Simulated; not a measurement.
Work function of relaxed, unreconstructed slabs of fcc Ir (eV), each level at its own lattice constant:

| face | atoms in the slab | LDA | PBE | PBEsol |
|---|---|---|---|---|
| (100) | 8 | 5.90 | 5.55 | 5.67 |
| (110) | 12 | 5.30 | 4.96 | ? |
| (111) | 6 | 5.84 | 5.50 | 5.62 |

Q: Estimate the withheld value from the difference of PBEsol and PBE on the other faces.

A: Differences: (100) 0.12, (111) 0.12; mean 0.12. For the (110) face: 4.96 + (0.12) = 5.08 eV. The run gives 5.06 eV.

The lowest value belongs to the (110) face at every level.

Measured: (100) 5.96 eV (measured, temperature not stated; as tabulated in Tran et al. (2019), arXiv:1902.07811); (110) 5.42 eV (measured, temperature not stated; as tabulated in Tran et al. (2019), arXiv:1902.07811); (111) 5.78 eV (measured, temperature not stated; as tabulated in Tran et al. (2019), arXiv:1902.07811).

Levels without +SOC have no spin–orbit coupling.

The program's density-functional and Hartree–Fock values are scalar-relativistic unless marked +SOC, with PAW data made under PBE.

The program is a code for electronic structure.
